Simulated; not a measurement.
With the unnamed program at the PBEsol level (PAW), NiSb in the NiAs type structure (P6_3/mmc) relaxes to a = 3.914 Å, c = 5.074 Å. Its formation energy from the elements is -0.31 eV/atom, with no fitted shifts.

Electronic character: metallic (no gap). Gap from PBEsol with spin–orbit coupling: none (metallic).

An equation-of-state fit gives a bulk modulus of 131 GPa. The relaxed-ion elastic constants in GPa are C11 = 196, C12 = 105, C13 = 90.2, C33 = 204, C44 = 69.8. The elastic constants imply a Debye temperature near 328 K. The highest mode at Γ lies at 266 cm^-1.

Measured, for comparison: ΔH_f (eV/atom) -0.34 [room temperature; 298 K; sources disagree; as given in Yubo Zhang, Daniil A. Kitchaev, Julia Yang et al., npj Computational Materials (2018), doi:10.1038/s41524-018-0065-z] against -0.31. The calculation is for a static lattice.

The cell was relaxed with PBEsol under the symmetry of its start; of distortions, only those at the zone centre were tested. No spin polarisation was allowed. As this level gives no gap, shear constants depend on the k-mesh and smearing (Fermi–Dirac, 0.1 eV here). As this level gives no gap, phonon frequencies hold no LO–TO term and depend on the k-mesh and smearing (Fermi–Dirac, 0.1 eV here). On the denser mesh and wider smearing of the elastic run this cell carries a stress of 0.3 GPa. The references are the lowest solids computed at this level, not always the standard phases. Spin–orbit coupling is left out wherever it is not named.

Potentials: the later of the program's two PAW sets.
